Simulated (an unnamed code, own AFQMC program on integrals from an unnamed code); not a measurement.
**O2 (singlet): AFQMC on the coupled-cluster ladder, cc-pVQZ**

How near does AFQMC come to the top of the ladder for O2 (singlet)?

Method: cc-pVQZ, frozen cores; program: unnamed code, Gaussian basis, and an in-house AFQMC program on its integrals; all values are calculated.

To be run: PBE (unrestricted); CCSD(T) on RHF; r2SCAN (unrestricted); PBE0 (unrestricted); B3LYP (unrestricted); wB97M-V (unrestricted); B2PLYP (unrestricted); CCSDT(Q) on RHF; CCSD(T) on RHF; CCSD(T) on RHF; Phaseless AFQMC, CISD trial on RHF; Phaseless AFQMC, single-determinant trial on RHF; Free-projection AFQMC, CISD trial on RHF; UHF; CCSD(T) on UHF; CCSDT(Q) on UHF; Phaseless AFQMC, CISD trial on UHF; Phaseless AFQMC, single-determinant trial on UHF; Free-projection AFQMC, CISD trial on UHF.

### Step 1. What is computed

The geometry is a PBE0/def2-TZVP stationary point (not a proven minimum).

2 atoms, charge 0, spin multiplicity 1.

Atoms are counted from 1 here; the program's logs count them from 0.

Bond lengths: O1–O2 1.193 Å.

### Step 2. PBE (unrestricted)

File in.yaml:

```yaml
crystal:
  periodic: [false, false, false]
  atoms:
    - {symbol: O, position_ang: [0.000000, 0.000000, 0.000000]}
    - {symbol: O, position_ang: [0.000000, 0.000000, 1.192971]}
basis:
  gaussian: {orbitals: cc-pVQZ}
magnetization: {spin_polarized: true, initial_magnetization: 0}
hamiltonian: {xc: {name: PBE}}
output: {orbitals: {seedname: orbitals}}
```

The run is started by

```console
> dft run in.yaml --threads 1 --pin off --events-out ev --progress --plain --max-ram 5632MiB --backend cpu
```

The program printed:

```text
Functional definition: PBE
  name "PBE"
  cite "Perdew, Burke & Ernzerhof, Phys. Rev. Lett. 77, 3865 (1996) doi:10.1103/PhysRevLett.77.3865"
  parent pbe
  parameter kappa = 0.804
  parameter beta = 0.06672455060314922
  exchange = pbe_x(kappa = kappa, mu = beta*pi^2/3)
  correlation = pbe_c(beta = beta)
384 factors; their error is unknown
mean field evaluation 1: about -4086.2099 eV, gradient 1.6e1 eV
mean field evaluation 2: about -4086.1415 eV, gradient 1.7e1 eV
mean field evaluation 4: about -4086.7916 eV, gradient 8.3e0 eV
mean field evaluation 8: about -4086.8856 eV, gradient 5.2e0 eV
mean field evaluation 16: about -4087.1432 eV, gradient 1.5e0 eV
mean field evaluation 32: about -4086.9072 eV, gradient 6.1e0 eV
mean field evaluation 64: about -4088.1927 eV, gradient 3.0e-4 eV
mean field -4088.19301597 eV, -150.2383222602 hartree, gradient 5.2e-6 eV, S^2 1.002554; 5 other end points of the search recorded, 0 dependent functions left out
reference -4088.19303058 eV, -150.2383227970 hartree; 8, 8 occupied and 102, 102 virtual orbitals, 384 factors
Total energy: -4088.19303058 eV, -150.2383227970 hartree
```

It took 2.8 s on 1 thread of AMD EPYC 7R13 (Zen 3), shared host; peak memory 1.7 GiB.

From the report: ⟨S²⟩ of the determinant 1.003 (pure singlet: 0.00). The determinant is far from a pure spin state, so its energy mixes those of several spin states (harmless only where they are near-degenerate, as at dissociation).

### Step 3. CCSD(T) on RHF

File in.yaml:

```yaml
crystal:
  periodic: [false, false, false]
  atoms:
    - {symbol: O, position_ang: [0.000000, 0.000000, 0.000000]}
    - {symbol: O, position_ang: [0.000000, 0.000000, 1.192971]}
basis:
  gaussian: {orbitals: cc-pVQZ}
magnetization: {spin_polarized: false}
correlation: {method: ccsd_t, electrons: outside_noble_gas, hamiltonian_folder: ham}
```

The run is started by

```console
> dft run in.yaml --threads 1 --pin off --events-out ev --progress --plain --max-ram 16896MiB --backend cuda --devices 0, --max-vram 18GiB
```

The program printed (excerpt; [...] marks lines left out):

```text
Functional definition: HF
  name "HF"
  cite "Fock, Z. Phys. 61, 126 (1930) doi:10.1007/BF01340294"
  parent pbe
[...]
691 factors; integrals over basis functions are off by at most 1.2e-3 eV
[...]
mean field -4070.92263453 eV, -149.6036474484 hartree, gradient 1.0e-6 eV, S^2 0.000000; 2 other end points of the search recorded, 0 dependent functions left out; unrestricted orbitals would lower it
unrestricted determinant -4072.51744163 eV, -149.6622555284 hartree, S^2 1.0237
2 core orbitals not correlated: weight in the atoms' cores, before any rotation towards them, 1.000 or more for the frozen orbitals, at most 0.000 for the correlated occupied ones
reference -4070.92263453 eV, -149.6036474484 hartree; 6, 6 occupied and 102, 102 virtual orbitals, 691 factors
second order -13.69985281 eV of doubles, -0.00000000 eV of singles
cycle   1  -12.97517752 eV  change    7.2e-1 eV  update   9.0e-2
[...]
cycle  11  -13.55395383 eV  change   -8.8e-6 eV  update   2.0e-6
perturbative correction -0.65375602 eV, -0.0240250908 hartree
Total energy: -4085.13034438 eV, -150.1257711551 hartree
```

Wall time 4.5 s (1 × NVIDIA H100 80GB HBM3 with 1 thread of AMD EPYC 7R13 (Zen 3), shared host); peak host memory 1.7 GiB.

From the report: correlation -14.2077 eV; T1 0.014; largest double amplitude 0.16.

This run also writes the integrals to the folder ham.

### Step 4. r2SCAN (unrestricted)

File in.yaml:

```yaml
crystal:
  periodic: [false, false, false]
  atoms:
    - {symbol: O, position_ang: [0.000000, 0.000000, 0.000000]}
    - {symbol: O, position_ang: [0.000000, 0.000000, 1.192971]}
basis:
  gaussian: {orbitals: cc-pVQZ}
magnetization: {spin_polarized: true, initial_magnetization: 0}
hamiltonian: {xc: {name: r2SCAN}}
```

The run is started by

```console
> dft run in.yaml --threads 1 --pin off --events-out ev --progress --plain --max-ram 5632MiB --backend cpu
```

The program printed (excerpt; [...] marks lines left out):

```text
Functional definition: r2SCAN
  name "r2SCAN"
  cite "Furness, Kaplan, Ning, Perdew & Sun, J. Phys. Chem. Lett. 11, 8208 (2020) doi:10.1021/acs.jpclett.0c02405"
  cite "Furness, Kaplan, Ning, Perdew & Sun, J. Phys. Chem. Lett. 11, 9248 (2020) doi:10.1021/acs.jpclett.0c03077"
  parent r2scan
[...]
384 factors; their error is unknown
[...]
mean field -4090.14625090 eV, -150.3101023198 hartree, gradient 1.7e-5 eV, S^2 1.005753; 5 other end points of the search recorded, 0 dependent functions left out
reference -4090.14625442 eV, -150.3101024492 hartree; 8, 8 occupied and 102, 102 virtual orbitals, 384 factors
Total energy: -4090.14625442 eV, -150.3101024492 hartree
```

It took 6.5 s on 1 thread of AMD EPYC 7R13 (Zen 3), shared host; peak memory 1.7 GiB.

From the report: ⟨S²⟩ of the determinant 1.006 (pure singlet: 0.00). The determinant is far from a pure spin state, so its energy mixes those of several spin states (harmless only where they are near-degenerate, as at dissociation).

### Step 5. PBE0 (unrestricted)

Edit in.yaml of step 4 so:

```diff
@@ -8,2 +8,3 @@
 magnetization: {spin_polarized: true, initial_magnetization: 0}
-hamiltonian: {xc: {name: r2SCAN}}
+hamiltonian: {xc: {name: PBE0}}
+output: {orbitals: {seedname: orbitals}}
```

Launched as before.

The program printed:

```text
Functional definition: PBE0
  name "PBE0"
  cite "Adamo & Barone, J. Chem. Phys. 110, 6158 (1999) doi:10.1063/1.478522"
  cite "Perdew, Burke & Ernzerhof, Phys. Rev. Lett. 77, 3865 (1996) doi:10.1103/PhysRevLett.77.3865"
  parent pbe
  parameter a = 0.25
  parameter kappa = 0.804
  parameter beta = 0.06672455060314922
  exchange = (1 - a)*pbe_x(kappa = kappa, mu = beta*pi^2/3) + a*exact_x
  correlation = pbe_c(beta = beta)
384 factors; their error is unknown
mean field evaluation 1: about -4086.1072 eV, gradient 1.2e1 eV
mean field evaluation 2: about -4086.3537 eV, gradient 6.4e0 eV
mean field evaluation 4: about -4086.4627 eV, gradient 1.7e-1 eV
mean field evaluation 8: about -4086.4570 eV, gradient 1.2e-3 eV
mean field evaluation 16: about -4086.6799 eV, gradient 1.6e0 eV
mean field evaluation 32: about -4086.4623 eV, gradient 1.3e-1 eV
mean field -4087.78809354 eV, -150.2234416355 hartree, gradient 2.6e-5 eV, S^2 1.005856; 4 other end points of the search recorded, 0 dependent functions left out
reference -4087.78810399 eV, -150.2234420192 hartree; 8, 8 occupied and 102, 102 virtual orbitals, 384 factors
Total energy: -4087.78810399 eV, -150.2234420192 hartree
```

Run time: 2.2 s. Hardware: 1 thread of AMD EPYC 7R13 (Zen 3), shared host; peak memory 1.7 GiB.

From the report: ⟨S²⟩ of the determinant 1.006 (pure singlet: 0.00). The determinant is far from a pure spin state, so its energy mixes those of several spin states (harmless only where they are near-degenerate, as at dissociation).

### Step 6. B3LYP (unrestricted)

Edit in.yaml of step 5 so:

```diff
@@ -8,3 +8,2 @@
 magnetization: {spin_polarized: true, initial_magnetization: 0}
-hamiltonian: {xc: {name: PBE0}}
-output: {orbitals: {seedname: orbitals}}
+hamiltonian: {xc: {name: B3LYP}}
```

The command is unchanged.

The program printed (excerpt; [...] marks lines left out):

```text
Functional definition: B3LYP
  name "B3LYP"
  cite "Stephens, Devlin, Chabalowski & Frisch, J. Phys. Chem. 98, 11623 (1994) doi:10.1021/j100096a001"
  cite "Becke, Phys. Rev. A 38, 3098 (1988) doi:10.1103/PhysRevA.38.3098"
  cite "Lee, Yang & Parr, Phys. Rev. B 37, 785 (1988) doi:10.1103/PhysRevB.37.785"
  cite "Vosko, Wilk & Nusair, Can. J. Phys. 58, 1200 (1980) doi:10.1139/p80-159"
[...]
384 factors; their error is unknown
[...]
mean field -4091.99356221 eV, -150.3779897584 hartree, gradient 1.0e-5 eV, S^2 1.005004; 4 other end points of the search recorded, 0 dependent functions left out
reference -4091.99368917 eV, -150.3779944241 hartree; 8, 8 occupied and 102, 102 virtual orbitals, 384 factors
Total energy: -4091.99368917 eV, -150.3779944241 hartree
```

It took 2.1 s on 1 thread of AMD EPYC 7R13 (Zen 3), shared host; peak memory 1.7 GiB.

From the report: ⟨S²⟩ of the determinant 1.005 (pure singlet: 0.00). The determinant is far from a pure spin state, so its energy mixes those of several spin states (harmless only where they are near-degenerate, as at dissociation).

### Step 7. wB97M-V (unrestricted)

Edit in.yaml of step 6 so:

```diff
@@ -8,2 +8,3 @@
 magnetization: {spin_polarized: true, initial_magnetization: 0}
-hamiltonian: {xc: {name: B3LYP}}
+hamiltonian: {xc: {name: wB97M-V}}
+output: {orbitals: {seedname: orbitals}}
```

Launched as before.

The program printed (excerpt; [...] marks lines left out):

```text
Functional definition: wB97M-V
  name "wB97M-V"
  cite "Mardirossian & Head-Gordon, J. Chem. Phys. 144, 214110 (2016) doi:10.1063/1.4952647"
  cite "Becke, J. Chem. Phys. 107, 8554 (1997) doi:10.1063/1.475007"
  cite "Vydrov & Van Voorhis, J. Chem. Phys. 133, 244103 (2010) doi:10.1063/1.3521275"
  # Of w^i u^j: cxij and so on, Table III.
[...]
  gx(w, u) = 1 - cx + cx01*u + cx10*w
  gss(w, u) = css00 + css04*u^4 + css10*w + css20*w^2 + css43*w^4*u^3
  gos(w, u) = cos00 + cos10*w + (cos20 + cos21*u)*w^2 + (cos60 + cos61*u)*w^6
[...]
      + integral(e_c_pw_mod_opposite_spin*gos(b97_w_opposite, b97_u_opposite)) + vv10(b, c)
384 factors; their error is unknown
72 factors; integrals over basis functions are off by at most 8.3e-6 eV
[...]
mean field -4090.81813665 eV, -150.3347936656 hartree, gradient 1.7e-5 eV, S^2 1.003484; 4 other end points of the search recorded, 0 dependent functions left out
reference -4090.81815222 eV, -150.3347942380 hartree; 8, 8 occupied and 102, 102 virtual orbitals, 384 factors
Total energy: -4090.81815222 eV, -150.3347942380 hartree
```

It took 6 s on 1 thread of AMD EPYC 7R13 (Zen 3), shared host; peak memory 1.7 GiB.

From the report: ⟨S²⟩ of the determinant 1.003 (pure singlet: 0.00). The determinant is far from a pure spin state, so its energy mixes those of several spin states (harmless only where they are near-degenerate, as at dissociation).

### Step 8. B2PLYP (unrestricted)

Edit in.yaml of step 7 so:

```diff
@@ -8,3 +8,3 @@
 magnetization: {spin_polarized: true, initial_magnetization: 0}
-hamiltonian: {xc: {name: wB97M-V}}
-output: {orbitals: {seedname: orbitals}}
+hamiltonian: {xc: {name: B2PLYP}}
+correlation: {electrons: outside_noble_gas}
```

Same command.

The program printed (excerpt; [...] marks lines left out):

```text
Functional definition: B2PLYP
  name "B2PLYP"
  cite "Grimme, J. Chem. Phys. 124, 034108 (2006) doi:10.1063/1.2148954"
  cite "Becke, Phys. Rev. A 38, 3098 (1988) doi:10.1103/PhysRevA.38.3098"
  cite "Lee, Yang & Parr, Phys. Rev. B 37, 785 (1988) doi:10.1103/PhysRevB.37.785"
[...]
691 factors; integrals over basis functions are off by at most 1.2e-3 eV
[...]
mean field -4085.51793625 eV, -150.1400148938 hartree, gradient 2.5e-6 eV, S^2 1.012137; 6 other end points of the search recorded, 0 dependent functions left out
2 core orbitals not correlated: weight in the atoms' cores, before any rotation towards them, 1.000 or more for the frozen orbitals, at most 0.000 for the correlated occupied ones
reference -4085.51801506 eV, -150.1400177898 hartree; 6, 6 occupied and 102, 102 virtual orbitals, 691 factors
second order -15.73911432 eV of doubles, -0.00000000 eV of singles
Total energy: -4089.76757592 eV, -150.2961862712 hartree
```

Run time: 5 s. Hardware: 1 thread of AMD EPYC 7R13 (Zen 3), shared host; peak memory 1.7 GiB.

From the report: ⟨S²⟩ of the determinant 1.012 (pure singlet: 0.00). The determinant is far from a pure spin state, so its energy mixes those of several spin states (harmless only where they are near-degenerate, as at dissociation).

### Step 9. CCSDT(Q) on RHF

File in.yaml:

```yaml
crystal:
  periodic: [false, false, false]
  atoms:
    - {symbol: O, position_ang: [0.000000, 0.000000, 0.000000]}
    - {symbol: O, position_ang: [0.000000, 0.000000, 1.192971]}
basis:
  gaussian: {orbitals: cc-pVQZ}
magnetization: {spin_polarized: false}
correlation: {method: ccsdt_q, electrons: outside_noble_gas}
```

The run is started by

```console
> dft run in.yaml --threads 1 --pin off --events-out ev --progress --plain --max-ram 16896MiB --backend cuda --devices 0, --max-vram 18GiB
```

The program printed (excerpt; [...] marks lines left out):

```text
Functional definition: HF
  name "HF"
  cite "Fock, Z. Phys. 61, 126 (1930) doi:10.1007/BF01340294"
  parent pbe
[...]
1379 factors; integrals over basis functions are off by at most 1.4e-7 eV
[...]
mean field -4070.92262787 eV, -149.6036472039 hartree, gradient 9.5e-7 eV, S^2 0.000000; 2 other end points of the search recorded, 0 dependent functions left out; unrestricted orbitals would lower it
unrestricted determinant -4072.51744736 eV, -149.6622557391 hartree, S^2 1.0237
2 core orbitals not correlated: weight in the atoms' cores, before any rotation towards them, 1.000 or more for the frozen orbitals, at most 0.000 for the correlated occupied ones
reference -4070.92262787 eV, -149.6036472039 hartree; 6, 6 occupied and 102, 102 virtual orbitals, 1379 factors
second order -13.69987122 eV of doubles, -0.00000000 eV of singles
cycle   1  -12.97518253 eV  change    7.2e-1 eV  update   1.1e-1
[...]
cycle  21  -14.31988704 eV  change    2.7e-7 eV  update   6.7e-8
perturbative correction -0.20387601 eV, -0.0074923053 hartree
WARN: these amplitudes may be one of several solutions (largest doubles amplitude 0.53, level shift 0.00 eV)
Total energy: -4085.44639093 eV, -150.1373856515 hartree
```

Wall time 21 s (1 × NVIDIA H100 80GB HBM3 with 1 thread of AMD EPYC 7R13 (Zen 3), shared host); peak host memory 1.7 GiB.

From the report: correlation -14.5238 eV; T1 0.013; largest double amplitude 0.53. The report flags that the cluster equations may have other roots.

### Step 10. CCSD(T) on RHF

Edit in.yaml of step 9 so:

```diff
@@ -6,4 +6,4 @@
 basis:
-  gaussian: {orbitals: cc-pVQZ}
+  gaussian: {orbitals: def2-TZVPP}
 magnetization: {spin_polarized: false}
-correlation: {method: ccsdt_q, electrons: outside_noble_gas}
+correlation: {method: ccsd_t, electrons: outside_noble_gas}
```

Launched as before.

The program printed (excerpt; [...] marks lines left out):

```text
Functional definition: HF
  name "HF"
  cite "Fock, Z. Phys. 61, 126 (1930) doi:10.1007/BF01340294"
  parent pbe
[...]
413 factors; integrals over basis functions are off by at most 1.1e-3 eV
[...]
mean field -4070.81020160 eV, -149.5995156144 hartree, gradient 2.3e-6 eV, S^2 0.000000; 2 other end points of the search recorded, 0 dependent functions left out; unrestricted orbitals would lower it
[...]
unrestricted determinant -4072.40199006 eV, -149.6580127614 hartree, S^2 1.0227
2 core orbitals not correlated: weight in the atoms' cores, before any rotation towards them, 1.000 or more for the frozen orbitals, at most 0.000 for the correlated occupied ones
reference -4070.81020160 eV, -149.5995156144 hartree; 6, 6 occupied and 54, 54 virtual orbitals, 413 factors
second order -12.66784789 eV of doubles, -0.00000000 eV of singles
cycle   1  -12.08741029 eV  change    5.8e-1 eV  update   8.9e-2
[...]
cycle  11  -12.65177950 eV  change   -2.4e-6 eV  update   2.2e-6
perturbative correction -0.58287637 eV, -0.0214203115 hartree
Total energy: -4084.04485747 eV, -150.0858802470 hartree
```

Wall time 4.4 s (1 × NVIDIA H100 80GB HBM3 with 1 thread of AMD EPYC 7R13 (Zen 3), shared host); peak host memory 1.7 GiB.

From the report: correlation -13.2347 eV; T1 0.014; largest double amplitude 0.17.

### Step 11. CCSD(T) on RHF

Edit in.yaml of step 10 so:

```diff
@@ -6,3 +6,3 @@
 basis:
-  gaussian: {orbitals: def2-TZVPP}
+  gaussian: {orbitals: "def2-QZVPP.json"}
 magnetization: {spin_polarized: false}
```

Launched as before.

The program printed (excerpt; [...] marks lines left out):

```text
Functional definition: HF
  name "HF"
  cite "Fock, Z. Phys. 61, 126 (1930) doi:10.1007/BF01340294"
  parent pbe
[...]
739 factors; integrals over basis functions are off by at most 1.2e-3 eV
[...]
mean field -4070.98871817 eV, -149.6060759775 hartree, gradient 1.1e-6 eV, S^2 0.000000; 2 other end points of the search recorded, 0 dependent functions left out; unrestricted orbitals would lower it
[...]
unrestricted determinant -4072.58365942 eV, -149.6646889873 hartree, S^2 1.0242
2 core orbitals not correlated: weight in the atoms' cores, before any rotation towards them, 1.000 or more for the frozen orbitals, at most 0.000 for the correlated occupied ones
reference -4070.98871817 eV, -149.6060759775 hartree; 6, 6 occupied and 106, 106 virtual orbitals, 739 factors
second order -13.65399958 eV of doubles, -0.00000000 eV of singles
cycle   1  -12.93152722 eV  change    7.2e-1 eV  update   9.1e-2
[...]
cycle  11  -13.51096094 eV  change   -1.3e-5 eV  update   2.3e-6
perturbative correction -0.65341161 eV, -0.0240124337 hartree
Total energy: -4085.15309073 eV, -150.1266070679 hartree
```

Run time: 4.7 s. Hardware: 1 × NVIDIA H100 80GB HBM3 with 1 thread of AMD EPYC 7R13 (Zen 3), shared host; peak host memory 1.7 GiB.

From the report: correlation -14.1644 eV; T1 0.014; largest double amplitude 0.16.

### Step 12. Phaseless AFQMC, CISD trial on RHF

It reads the integrals that the CCSD(T) run on this determinant wrote.

The run is started by

```console
> afqmc ham --method phaseless --trial cisd --walkers 800 --populations 20 --least-time 60 --time-step 0.005 --steps-per-block 50 --equilibration-blocks 28 --max-blocks 4000 --target-error 0.00021 --factor-cut 1e-05 --seed 3102 --release-times 0.24,0.51,0.99,1.62,2.4 --release-step 0.03 --release-every 3 --taylor-order 6
```

The program printed:

```text
orbitals 108  electrons 6 6  factors 691 of 691
reference energy -149.60364745 Eh
CCSD correlation -0.49809840 Eh in 12 cycles, weight of the determinant in the CISD state 0.8750
energy of the start -150.101730 Eh
 block  time / (1/Eh)  mean weight  energy / Eh
     1     0.250  0.9999  -150.104150
     2     0.500  0.9996  -150.111698
     3     0.750  0.9983  -150.116628
     4     1.000  1.0000  -150.126687
     5     1.250  0.9993  -150.125981
     6     1.500  0.9994  -150.131597
     7     1.750  0.9975  -150.125987
     8     2.000  1.0012  -150.125454
     9     2.250  0.9990  -150.121919
    10     2.500  1.0008  -150.125555
    17     4.250  0.9979  -150.130766
    25     6.250  1.0009  -150.132018
    33     8.250  1.0011  -150.130613
    41    10.250  1.0003  -150.128971
    49    12.250  1.0001  -150.129693
    57    14.250  0.9993  -150.128649
    65    16.250  0.9983  -150.134819
    73    18.250  0.9999  -150.138147
    81    20.250  0.9998  -150.127735
    89    22.250  1.0000  -150.123518
    97    24.250  1.0000  -150.129231
   105    26.250  1.0004  -150.126627
   113    28.250  0.9988  -150.134749
   121    30.250  0.9995  -150.127600
   129    32.250  0.9998  -150.134503
   137    34.250  1.0000  -150.128635
   145    36.250  0.9997  -150.127702
   153    38.250  0.9981  -150.128969
   161    40.250  0.9991  -150.132511
   169    42.250  1.0011  -150.130569
   177    44.250  1.0014  -150.130327
   185    46.250  0.9988  -150.131953
   193    48.250  1.0006  -150.138294
   201    50.250  0.9985  -150.132087
   209    52.250  1.0008  -150.133179
   217    54.250  0.9993  -150.135258
   225    56.250  0.9984  -150.128345
   233    58.250  1.0003  -150.139151
   241    60.250  1.0003  -150.134220
   249    62.250  0.9985  -150.131609
   257    64.250  0.9993  -150.130209
   265    66.250  0.9990  -150.133423
   273    68.250  1.0012  -150.129127
   281    70.250  1.0004  -150.136828
   289    72.250  1.0014  -150.131576
   297    74.250  1.0001  -150.135344
   305    76.250  1.0008  -150.127380
   313    78.250  0.9994  -150.133780
   321    80.250  0.9999  -150.135364
error from the spread of 20 populations
released: time / (1/Eh)  energy / Eh  error  mean overlap
  0.24  -150.132769  0.000569  0.9936
  0.51  -150.133522  0.000573  0.9819
  0.99  -150.134236  0.000773  0.9740
  1.62  -150.133513  0.000813  0.9613
  2.40  -150.130739  0.000937  0.9443
energy -150.132115 +/- 0.000497 Eh
```

Energy -4085.3030 ± 0.0135 eV. Caveats: constraint bias not in the error; error above the target.

(Continued in part 2 of 2.)
